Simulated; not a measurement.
**LiNa− (doublet): SPW92, PBE, BLYP over a scan of the distance Li1–Na2, aug-cc-pVTZ**

How well do these functionals follow the top wave-function level for LiNa− (doublet) over a scan of the distance Li1–Na2?

Computed with an electronic-structure code, Gaussian basis. Level: aug-cc-pVTZ, all electrons in the functionals.

To be run: SPW92, PBE, BLYP, at 2.633 Å; 3.024 Å; 3.318 Å; 3.706 Å; 3.966 Å; 4.595 Å; 5.206 Å; 6.078 Å; 7.210 Å; 9.001 Å; 11.515 Å.

38 further runs of the same task are left out: 20 for a known fault of the program, 11 that didn't finish, 7 set aside as unsound or not needed.

**1. What is computed**

The geometry derives from a PBE0/def2-TZVPD stationary point (not a proven minimum). One bond is set to the value named and the two fragments are kept rigid.

2 atoms, charge -1, spin multiplicity 2.

Atoms are counted from 1 here; the program's logs count them from 0.

No contacts short enough for the rule that draws bonds.

No dispersion term is added.

The geometry shown and the zero of energy belong to the point 3.318 Å. The yardstick, FCI, and other wave-function levels (R restricted, U unrestricted, valence and pair active spaces) come from earlier runs.

**2. SPW92, 2.633 Å**

Input file in.yaml:

```yaml
crystal:
  periodic: [false, false, false]
  atoms:
    - {symbol: Li, position_ang: [0.000000, 0.000000, 0.000000]}
    - {symbol: Na, position_ang: [0.000000, 0.000000, 2.633000]}
basis:
  gaussian: {orbitals: aug-cc-pVTZ}
total_charge: -1
magnetization: {spin_polarized: true, initial_magnetization: 1}
hamiltonian: {xc: {name: SPW92}}
```

Launch:

```console
dft run in.yaml --threads 1 --pin off --events-out ev --progress --plain --max-ram 2393MiB
```

The program printed:

```text
Functional definition: SPW92
  name "SPW92"
  cite "Dirac, Proc. Camb. Phil. Soc. 26, 376 (1930) doi:10.1017/S0305004100016108"
  cite "Slater, Phys. Rev. 81, 385 (1951) doi:10.1103/PhysRev.81.385"
  cite "Perdew & Wang, Phys. Rev. B 45, 13244 (1992) doi:10.1103/PhysRevB.45.13244"
  exchange = slater_x
  correlation = pw_c
469 factors; their error is unknown
mean field evaluation 1: about -4593.9080 eV, gradient 2.9e0 eV
mean field evaluation 2: about -4593.9277 eV, gradient 1.5e0 eV
mean field evaluation 4: about -4593.9592 eV, gradient 1.6e-1 eV
mean field evaluation 8: about -4593.9311 eV, gradient 5.2e-3 eV
mean field evaluation 16: about -4593.9311 eV, gradient 4.0e-5 eV
mean field evaluation 32: about -4593.8952 eV, gradient 3.4e-1 eV
mean field evaluation 64: about -4593.9311 eV, gradient 1.7e-6 eV
mean field evaluation 96: about -4593.6901 eV, gradient 1.0e0 eV
mean field -4593.93106694 eV, -168.8238528319 hartree, gradient 2.6e-6 eV, S^2 0.758369; 10 other end points of the search recorded, 0 dependent functions left out
reference -4593.93109856 eV, -168.8238539936 hartree; 8, 7 occupied and 88, 89 virtual orbitals, 469 factors
Total energy: -4593.93109856 eV, -168.8238539936 hartree
```

Run time: 9 s. Hardware: 1 thread of Arm Neoverse V1, shared host.

From the report: ⟨S²⟩ of the determinant 0.758 (pure doublet: 0.75).

**3. SPW92, 3.024 Å**

Edit in.yaml of step 2 so:

```diff
@@ -4,3 +4,3 @@
     - {symbol: Li, position_ang: [0.000000, 0.000000, 0.000000]}
-    - {symbol: Na, position_ang: [0.000000, 0.000000, 2.633000]}
+    - {symbol: Na, position_ang: [0.000000, 0.000000, 3.024000]}
 basis:
```

Same command.

The program printed, shortened:

```text
Functional definition: SPW92
  name "SPW92"
  cite "Dirac, Proc. Camb. Phil. Soc. 26, 376 (1930) doi:10.1017/S0305004100016108"
  cite "Slater, Phys. Rev. 81, 385 (1951) doi:10.1103/PhysRev.81.385"
  cite "Perdew & Wang, Phys. Rev. B 45, 13244 (1992) doi:10.1103/PhysRevB.45.13244"
[...]
469 factors; their error is unknown
[...]
mean field -4594.05607624 eV, -168.8284468390 hartree, gradient 1.2e-5 eV, S^2 0.761088; 11 other end points of the search recorded, 0 dependent functions left out
reference -4594.05611028 eV, -168.8284480895 hartree; 8, 7 occupied and 88, 89 virtual orbitals, 469 factors
Total energy: -4594.05611028 eV, -168.8284480895 hartree
```

It took 9 s on 1 thread of Arm Neoverse V1, shared host.

From the report: ⟨S²⟩ of the determinant 0.761 (pure doublet: 0.75).

**4. SPW92, 3.318 Å**

Edit in.yaml of step 3 so:

```diff
@@ -4,3 +4,3 @@
     - {symbol: Li, position_ang: [0.000000, 0.000000, 0.000000]}
-    - {symbol: Na, position_ang: [0.000000, 0.000000, 3.024000]}
+    - {symbol: Na, position_ang: [0.000000, 0.000000, 3.318000]}
 basis:
```

Same command.

The program printed, shortened:

```text
Functional definition: SPW92
  name "SPW92"
  cite "Dirac, Proc. Camb. Phil. Soc. 26, 376 (1930) doi:10.1017/S0305004100016108"
  cite "Slater, Phys. Rev. 81, 385 (1951) doi:10.1103/PhysRev.81.385"
  cite "Perdew & Wang, Phys. Rev. B 45, 13244 (1992) doi:10.1103/PhysRevB.45.13244"
[...]
469 factors; their error is unknown
[...]
mean field -4594.05769452 eV, -168.8285063093 hartree, gradient 2.3e-5 eV, S^2 0.762999; 12 other end points of the search recorded, 0 dependent functions left out
reference -4594.05773045 eV, -168.8285076299 hartree; 8, 7 occupied and 88, 89 virtual orbitals, 469 factors
Total energy: -4594.05773045 eV, -168.8285076299 hartree
```

Wall time 9.5 s (1 thread of Arm Neoverse V1, shared host).

From the report: ⟨S²⟩ of the determinant 0.763 (pure doublet: 0.75).

**5. SPW92, 3.706 Å**

Edit in.yaml of step 4 so:

```diff
@@ -4,3 +4,3 @@
     - {symbol: Li, position_ang: [0.000000, 0.000000, 0.000000]}
-    - {symbol: Na, position_ang: [0.000000, 0.000000, 3.318000]}
+    - {symbol: Na, position_ang: [0.000000, 0.000000, 3.706000]}
 basis:
```

Same command.

The program printed, shortened:

```text
Functional definition: SPW92
  name "SPW92"
  cite "Dirac, Proc. Camb. Phil. Soc. 26, 376 (1930) doi:10.1017/S0305004100016108"
  cite "Slater, Phys. Rev. 81, 385 (1951) doi:10.1103/PhysRev.81.385"
  cite "Perdew & Wang, Phys. Rev. B 45, 13244 (1992) doi:10.1103/PhysRevB.45.13244"
[...]
469 factors; their error is unknown
[...]
mean field -4594.00684168 eV, -168.8266375020 hartree, gradient 6.3e-6 eV, S^2 0.764976; 12 other end points of the search recorded, 0 dependent functions left out
reference -4594.00687988 eV, -168.8266389059 hartree; 8, 7 occupied and 88, 89 virtual orbitals, 469 factors
Total energy: -4594.00687988 eV, -168.8266389059 hartree
```

Wall time 9 s (1 thread of Arm Neoverse V1, shared host).

From the report: ⟨S²⟩ of the determinant 0.765 (pure doublet: 0.75).

From 3.318 Å: +0.051 eV.

**6. SPW92, 3.966 Å**

Edit in.yaml of step 5 so:

```diff
@@ -4,3 +4,3 @@
     - {symbol: Li, position_ang: [0.000000, 0.000000, 0.000000]}
-    - {symbol: Na, position_ang: [0.000000, 0.000000, 3.706000]}
+    - {symbol: Na, position_ang: [0.000000, 0.000000, 3.966000]}
 basis:
```

Launched as before.

The program printed, shortened:

```text
Functional definition: SPW92
  name "SPW92"
  cite "Dirac, Proc. Camb. Phil. Soc. 26, 376 (1930) doi:10.1017/S0305004100016108"
  cite "Slater, Phys. Rev. 81, 385 (1951) doi:10.1103/PhysRev.81.385"
  cite "Perdew & Wang, Phys. Rev. B 45, 13244 (1992) doi:10.1103/PhysRevB.45.13244"
[...]
469 factors; their error is unknown
[...]
mean field -4593.95910226 eV, -168.8248831107 hartree, gradient 2.9e-5 eV, S^2 0.765833; 12 other end points of the search recorded, 0 dependent functions left out
reference -4593.95914166 eV, -168.8248845585 hartree; 8, 7 occupied and 88, 89 virtual orbitals, 469 factors
Total energy: -4593.95914166 eV, -168.8248845585 hartree
```

Wall time 8.5 s (1 thread of Arm Neoverse V1, shared host).

From the report: ⟨S²⟩ of the determinant 0.766 (pure doublet: 0.75).

From 3.318 Å: +0.099 eV.

**7. SPW92, 4.595 Å**

Edit in.yaml of step 6 so:

```diff
@@ -4,3 +4,3 @@
     - {symbol: Li, position_ang: [0.000000, 0.000000, 0.000000]}
-    - {symbol: Na, position_ang: [0.000000, 0.000000, 3.966000]}
+    - {symbol: Na, position_ang: [0.000000, 0.000000, 4.595000]}
 basis:
```

Same command.

The program printed, shortened:

```text
Functional definition: SPW92
  name "SPW92"
  cite "Dirac, Proc. Camb. Phil. Soc. 26, 376 (1930) doi:10.1017/S0305004100016108"
  cite "Slater, Phys. Rev. 81, 385 (1951) doi:10.1103/PhysRev.81.385"
  cite "Perdew & Wang, Phys. Rev. B 45, 13244 (1992) doi:10.1103/PhysRevB.45.13244"
[...]
469 factors; their error is unknown
[...]
mean field -4593.84208272 eV, -168.8205827221 hartree, gradient 2.9e-5 eV, S^2 0.766247; 12 other end points of the search recorded, 0 dependent functions left out
reference -4593.84212481 eV, -168.8205842688 hartree; 8, 7 occupied and 88, 89 virtual orbitals, 469 factors
Total energy: -4593.84212481 eV, -168.8205842688 hartree
```

Run time: 8 s. Hardware: 1 thread of Arm Neoverse V1, shared host.

From the report: ⟨S²⟩ of the determinant 0.766 (pure doublet: 0.75).

From 3.318 Å: +0.216 eV.

**8. SPW92, 5.206 Å**

Edit in.yaml of step 7 so:

```diff
@@ -4,3 +4,3 @@
     - {symbol: Li, position_ang: [0.000000, 0.000000, 0.000000]}
-    - {symbol: Na, position_ang: [0.000000, 0.000000, 4.595000]}
+    - {symbol: Na, position_ang: [0.000000, 0.000000, 5.206000]}
 basis:
```

Launched as before.

The program printed, shortened:

```text
Functional definition: SPW92
  name "SPW92"
  cite "Dirac, Proc. Camb. Phil. Soc. 26, 376 (1930) doi:10.1017/S0305004100016108"
  cite "Slater, Phys. Rev. 81, 385 (1951) doi:10.1103/PhysRev.81.385"
  cite "Perdew & Wang, Phys. Rev. B 45, 13244 (1992) doi:10.1103/PhysRevB.45.13244"
[...]
469 factors; their error is unknown
[...]
mean field -4593.75290451 eV, -168.8173054831 hartree, gradient 2.1e-5 eV, S^2 0.764770; 7 other end points of the search recorded, 0 dependent functions left out
reference -4593.75294890 eV, -168.8173071145 hartree; 8, 7 occupied and 88, 89 virtual orbitals, 469 factors
Total energy: -4593.75294890 eV, -168.8173071145 hartree
```

It took 6 s on 1 thread of Arm Neoverse V1, shared host.

From the report: ⟨S²⟩ of the determinant 0.765 (pure doublet: 0.75).

From 3.318 Å: +0.305 eV.

**9. SPW92, 6.078 Å**

Edit in.yaml of step 8 so:

```diff
@@ -4,3 +4,3 @@
     - {symbol: Li, position_ang: [0.000000, 0.000000, 0.000000]}
-    - {symbol: Na, position_ang: [0.000000, 0.000000, 5.206000]}
+    - {symbol: Na, position_ang: [0.000000, 0.000000, 6.078000]}
 basis:
```

Same command.

The program printed, shortened:

```text
Functional definition: SPW92
  name "SPW92"
  cite "Dirac, Proc. Camb. Phil. Soc. 26, 376 (1930) doi:10.1017/S0305004100016108"
  cite "Slater, Phys. Rev. 81, 385 (1951) doi:10.1103/PhysRev.81.385"
  cite "Perdew & Wang, Phys. Rev. B 45, 13244 (1992) doi:10.1103/PhysRevB.45.13244"
[...]
469 factors; their error is unknown
[...]
mean field -4593.67584433 eV, -168.8144735739 hartree, gradient 7.5e-6 eV, S^2 0.761300; 9 other end points of the search recorded, 0 dependent functions left out
reference -4593.67589100 eV, -168.8144752890 hartree; 8, 7 occupied and 88, 89 virtual orbitals, 469 factors
Total energy: -4593.67589100 eV, -168.8144752890 hartree
```

Wall time 4.5 s (1 thread of Arm Neoverse V1, shared host).

From the report: ⟨S²⟩ of the determinant 0.761 (pure doublet: 0.75).

From 3.318 Å: +0.382 eV.

**10. SPW92, 7.210 Å**

Edit in.yaml of step 9 so:

```diff
@@ -4,3 +4,3 @@
     - {symbol: Li, position_ang: [0.000000, 0.000000, 0.000000]}
-    - {symbol: Na, position_ang: [0.000000, 0.000000, 6.078000]}
+    - {symbol: Na, position_ang: [0.000000, 0.000000, 7.210000]}
 basis:
```

Same command.

The program printed:

```text
Functional definition: SPW92
  name "SPW92"
  cite "Dirac, Proc. Camb. Phil. Soc. 26, 376 (1930) doi:10.1017/S0305004100016108"
  cite "Slater, Phys. Rev. 81, 385 (1951) doi:10.1103/PhysRev.81.385"
  cite "Perdew & Wang, Phys. Rev. B 45, 13244 (1992) doi:10.1103/PhysRevB.45.13244"
  exchange = slater_x
  correlation = pw_c
469 factors; their error is unknown
mean field evaluation 1: about -4593.2297 eV, gradient 3.1e0 eV
mean field evaluation 2: about -4585.3793 eV, gradient 8.3e0 eV
mean field evaluation 4: about -4593.2819 eV, gradient 2.2e0 eV
mean field evaluation 8: about -4593.3917 eV, gradient 2.0e0 eV
mean field evaluation 16: about -4593.6396 eV, gradient 1.6e-5 eV
mean field evaluation 32: about -4591.7868 eV, gradient 2.9e0 eV
mean field evaluation 64: about -4591.9492 eV, gradient 3.2e0 eV
mean field -4593.63956342 eV, -168.8131402749 hartree, gradient 1.6e-5 eV, S^2 0.757721; 7 other end points of the search recorded, 0 dependent functions left out
reference -4593.63961275 eV, -168.8131420878 hartree; 8, 7 occupied and 88, 89 virtual orbitals, 469 factors
Total energy: -4593.63961275 eV, -168.8131420878 hartree
```

Run time: 4.1 s. Hardware: 1 thread of Arm Neoverse V1, shared host.

From the report: ⟨S²⟩ of the determinant 0.758 (pure doublet: 0.75).

From 3.318 Å: +0.418 eV.

**11. SPW92, 9.001 Å**

Edit in.yaml of step 10 so:

```diff
@@ -4,3 +4,3 @@
     - {symbol: Li, position_ang: [0.000000, 0.000000, 0.000000]}
-    - {symbol: Na, position_ang: [0.000000, 0.000000, 7.210000]}
+    - {symbol: Na, position_ang: [0.000000, 0.000000, 9.001000]}
 basis:
```

Same command.

The program printed:

```text
Functional definition: SPW92
  name "SPW92"
  cite "Dirac, Proc. Camb. Phil. Soc. 26, 376 (1930) doi:10.1017/S0305004100016108"
  cite "Slater, Phys. Rev. 81, 385 (1951) doi:10.1103/PhysRev.81.385"
  cite "Perdew & Wang, Phys. Rev. B 45, 13244 (1992) doi:10.1103/PhysRevB.45.13244"
  exchange = slater_x
  correlation = pw_c
469 factors; their error is unknown
mean field evaluation 1: about -4593.0099 eV, gradient 3.0e0 eV
mean field evaluation 2: about -4584.2267 eV, gradient 8.7e0 eV
mean field evaluation 4: about -4593.1832 eV, gradient 2.2e0 eV
mean field evaluation 8: about -4593.1831 eV, gradient 2.2e0 eV
mean field evaluation 16: about -4593.6115 eV, gradient 1.7e-1 eV
mean field evaluation 32: about -4591.8565 eV, gradient 3.0e0 eV
mean field evaluation 64: about -4592.0017 eV, gradient 2.4e0 eV
mean field -4593.65264546 eV, -168.8136210311 hartree, gradient 7.8e-6 eV, S^2 0.755413; 6 other end points of the search recorded, 0 dependent functions left out
reference -4593.65269950 eV, -168.8136230171 hartree; 8, 7 occupied and 88, 89 virtual orbitals, 469 factors
Total energy: -4593.65269950 eV, -168.8136230171 hartree
```

It took 3.2 s on 1 thread of Arm Neoverse V1, shared host.

From the report: ⟨S²⟩ of the determinant 0.755 (pure doublet: 0.75).

From 3.318 Å: +0.405 eV.

**12. SPW92, 11.515 Å**

Edit in.yaml of step 11 so:

```diff
@@ -4,3 +4,3 @@
     - {symbol: Li, position_ang: [0.000000, 0.000000, 0.000000]}
-    - {symbol: Na, position_ang: [0.000000, 0.000000, 9.001000]}
+    - {symbol: Na, position_ang: [0.000000, 0.000000, 11.515000]}
 basis:
```

Same command.

The program printed:

```text
Functional definition: SPW92
  name "SPW92"
  cite "Dirac, Proc. Camb. Phil. Soc. 26, 376 (1930) doi:10.1017/S0305004100016108"
  cite "Slater, Phys. Rev. 81, 385 (1951) doi:10.1103/PhysRev.81.385"
  cite "Perdew & Wang, Phys. Rev. B 45, 13244 (1992) doi:10.1103/PhysRevB.45.13244"
  exchange = slater_x
  correlation = pw_c
469 factors; their error is unknown
mean field evaluation 1: about -4592.9672 eV, gradient 2.9e0 eV
mean field evaluation 2: about -4583.5111 eV, gradient 8.8e0 eV
mean field evaluation 4: about -4593.0195 eV, gradient 2.5e0 eV
mean field evaluation 8: about -4593.0194 eV, gradient 2.5e0 eV
mean field evaluation 16: about -4593.7054 eV, gradient 2.2e-5 eV
mean field evaluation 32: about -4592.0695 eV, gradient 2.4e0 eV
mean field evaluation 64: about -4592.0513 eV, gradient 2.4e0 eV
mean field -4593.70538430 eV, -168.8155591475 hartree, gradient 2.2e-5 eV, S^2 0.754473; 6 other end points of the search recorded, 0 dependent functions left out
reference -4593.70544549 eV, -168.8155613964 hartree; 8, 7 occupied and 88, 89 virtual orbitals, 469 factors
Total energy: -4593.70544549 eV, -168.8155613964 hartree
```

Wall time 3.3 s (1 thread of Arm Neoverse V1, shared host).

From the report: ⟨S²⟩ of the determinant 0.754 (pure doublet: 0.75).

From 3.318 Å: +0.352 eV.

**13. PBE, 2.633 Å**

Input file in.yaml:

```yaml
crystal:
  periodic: [false, false, false]
  atoms:
    - {symbol: Li, position_ang: [0.000000, 0.000000, 0.000000]}
    - {symbol: Na, position_ang: [0.000000, 0.000000, 2.633000]}
basis:
  gaussian: {orbitals: aug-cc-pVTZ}
total_charge: -1
magnetization: {spin_polarized: true, initial_magnetization: 1}
hamiltonian: {xc: {name: PBE}}
output: {orbitals: {seedname: orbitals}}
```

The command is unchanged.

The program printed:

```text
Functional definition: PBE
  name "PBE"
  cite "Perdew, Burke & Ernzerhof, Phys. Rev. Lett. 77, 3865 (1996) doi:10.1103/PhysRevLett.77.3865"
  parent pbe
  parameter kappa = 0.804
  parameter beta = 0.06672455060314922
  exchange = pbe_x(kappa = kappa, mu = beta*pi^2/3)
  correlation = pbe_c(beta = beta)
469 factors; their error is unknown
mean field evaluation 1: about -4616.9200 eV, gradient 2.3e0 eV
mean field evaluation 2: about -4616.9516 eV, gradient 1.4e0 eV
mean field evaluation 4: about -4616.9846 eV, gradient 2.3e-1 eV
mean field evaluation 8: about -4616.9565 eV, gradient 1.3e-1 eV
mean field evaluation 16: about -4616.9566 eV, gradient 2.4e-5 eV
mean field evaluation 32: about -4616.9566 eV, gradient 1.4e-2 eV
mean field evaluation 64: about -4616.5757 eV, gradient 2.8e-1 eV
mean field evaluation 96: about -4616.6875 eV, gradient 1.2e0 eV
mean field -4616.95657945 eV, -169.6700248093 hartree, gradient 2.3e-6 eV, S^2 0.784180; 10 other end points of the search recorded, 0 dependent functions left out
reference -4616.95661958 eV, -169.6700262838 hartree; 8, 7 occupied and 88, 89 virtual orbitals, 469 factors
Total energy: -4616.95661958 eV, -169.6700262838 hartree
```

Run time: 19 s. Hardware: 1 thread of Arm Neoverse V1, shared host.

From the report: ⟨S²⟩ of the determinant 0.784 (pure doublet: 0.75).

**14. PBE, 3.024 Å**

Edit in.yaml of step 13 so:

```diff
@@ -4,3 +4,3 @@
     - {symbol: Li, position_ang: [0.000000, 0.000000, 0.000000]}
-    - {symbol: Na, position_ang: [0.000000, 0.000000, 2.633000]}
+    - {symbol: Na, position_ang: [0.000000, 0.000000, 3.024000]}
 basis:
```

Launched as before.

The program printed:

```text
Functional definition: PBE
  name "PBE"
  cite "Perdew, Burke & Ernzerhof, Phys. Rev. Lett. 77, 3865 (1996) doi:10.1103/PhysRevLett.77.3865"
  parent pbe
  parameter kappa = 0.804
  parameter beta = 0.06672455060314922
  exchange = pbe_x(kappa = kappa, mu = beta*pi^2/3)
  correlation = pbe_c(beta = beta)
469 factors; their error is unknown
mean field evaluation 1: about -4617.0740 eV, gradient 2.1e0 eV
mean field evaluation 2: about -4617.1097 eV, gradient 1.2e0 eV
mean field evaluation 4: about -4617.1385 eV, gradient 2.1e-1 eV
mean field evaluation 8: about -4617.1104 eV, gradient 1.3e-1 eV
mean field evaluation 16: about -4617.1105 eV, gradient 4.4e-5 eV
mean field evaluation 32: about -4616.5113 eV, gradient 1.0e0 eV
mean field evaluation 64: about -4616.6230 eV, gradient 3.3e-1 eV
mean field evaluation 96: about -4617.0386 eV, gradient 6.5e-1 eV
mean field -4617.11049934 eV, -169.6756812609 hartree, gradient 1.6e-5 eV, S^2 0.796422; 12 other end points of the search recorded, 0 dependent functions left out
reference -4617.11054157 eV, -169.6756828127 hartree; 8, 7 occupied and 88, 89 virtual orbitals, 469 factors
Total energy: -4617.11054157 eV, -169.6756828127 hartree
```

Wall time 19 s (1 thread of Arm Neoverse V1, shared host).

From the report: ⟨S²⟩ of the determinant 0.796 (pure doublet: 0.75).

**15. PBE, 3.318 Å**

Edit in.yaml of step 14 so:

```diff
@@ -4,3 +4,3 @@
     - {symbol: Li, position_ang: [0.000000, 0.000000, 0.000000]}
-    - {symbol: Na, position_ang: [0.000000, 0.000000, 3.024000]}
+    - {symbol: Na, position_ang: [0.000000, 0.000000, 3.318000]}
 basis:
```

The command is unchanged.

The program printed, shortened:

```text
Functional definition: PBE
  name "PBE"
  cite "Perdew, Burke & Ernzerhof, Phys. Rev. Lett. 77, 3865 (1996) doi:10.1103/PhysRevLett.77.3865"
  parent pbe
[...]
469 factors; their error is unknown
[...]
mean field -4617.12635505 eV, -169.6762639474 hartree, gradient 6.8e-6 eV, S^2 0.806206; 11 other end points of the search recorded, 0 dependent functions left out
reference -4617.12639892 eV, -169.6762655595 hartree; 8, 7 occupied and 88, 89 virtual orbitals, 469 factors
Total energy: -4617.12639892 eV, -169.6762655595 hartree
```

It took 21 s on 1 thread of Arm Neoverse V1, shared host.

From the report: ⟨S²⟩ of the determinant 0.806 (pure doublet: 0.75).

**16. PBE, 3.706 Å**

Edit in.yaml of step 15 so:

```diff
@@ -4,3 +4,3 @@
     - {symbol: Li, position_ang: [0.000000, 0.000000, 0.000000]}
-    - {symbol: Na, position_ang: [0.000000, 0.000000, 3.318000]}
+    - {symbol: Na, position_ang: [0.000000, 0.000000, 3.706000]}
 basis:
```

Launched as before.

The program printed, shortened:

```text
Functional definition: PBE
  name "PBE"
  cite "Perdew, Burke & Ernzerhof, Phys. Rev. Lett. 77, 3865 (1996) doi:10.1103/PhysRevLett.77.3865"
  parent pbe
[...]
469 factors; their error is unknown
[...]
mean field -4617.08730362 eV, -169.6748288337 hartree, gradient 2.9e-5 eV, S^2 0.818459; 12 other end points of the search recorded, 0 dependent functions left out
reference -4617.08734880 eV, -169.6748304943 hartree; 8, 7 occupied and 88, 89 virtual orbitals, 469 factors
Total energy: -4617.08734880 eV, -169.6748304943 hartree
```

It took 20 s on 1 thread of Arm Neoverse V1, shared host.

From the report: ⟨S²⟩ of the determinant 0.818 (pure doublet: 0.75).

From 3.318 Å: +0.039 eV.

**17. PBE, 3.966 Å**

Edit in.yaml of step 16 so:

```diff
@@ -4,3 +4,3 @@
     - {symbol: Li, position_ang: [0.000000, 0.000000, 0.000000]}
-    - {symbol: Na, position_ang: [0.000000, 0.000000, 3.706000]}
+    - {symbol: Na, position_ang: [0.000000, 0.000000, 3.966000]}
 basis:
```

Same command.

The program printed:

```text
Functional definition: PBE
  name "PBE"
  cite "Perdew, Burke & Ernzerhof, Phys. Rev. Lett. 77, 3865 (1996) doi:10.1103/PhysRevLett.77.3865"
  parent pbe
  parameter kappa = 0.804
  parameter beta = 0.06672455060314922
  exchange = pbe_x(kappa = kappa, mu = beta*pi^2/3)
  correlation = pbe_c(beta = beta)
469 factors; their error is unknown
mean field evaluation 1: about -4616.9918 eV, gradient 2.0e0 eV
mean field evaluation 2: about -4616.9993 eV, gradient 1.4e0 eV
mean field evaluation 4: about -4617.0692 eV, gradient 2.4e-1 eV
mean field evaluation 8: about -4617.0440 eV, gradient 1.3e-1 eV
mean field evaluation 16: about -4617.0441 eV, gradient 3.7e-5 eV
mean field evaluation 32: about -4616.1728 eV, gradient 1.4e0 eV
mean field evaluation 64: about -4616.6234 eV, gradient 7.6e-1 eV
mean field evaluation 96: about -4616.9554 eV, gradient 7.2e-1 eV
mean field -4617.04408102 eV, -169.6732404328 hartree, gradient 3.6e-5 eV, S^2 0.825443; 11 other end points of the search recorded, 0 dependent functions left out
reference -4617.04412693 eV, -169.6732421199 hartree; 8, 7 occupied and 88, 89 virtual orbitals, 469 factors
Total energy: -4617.04412693 eV, -169.6732421199 hartree
```

It took 18 s on 1 thread of Arm Neoverse V1, shared host.

From the report: ⟨S²⟩ of the determinant 0.825 (pure doublet: 0.75).

From 3.318 Å: +0.082 eV.

(Continued in part 2 of 2.)
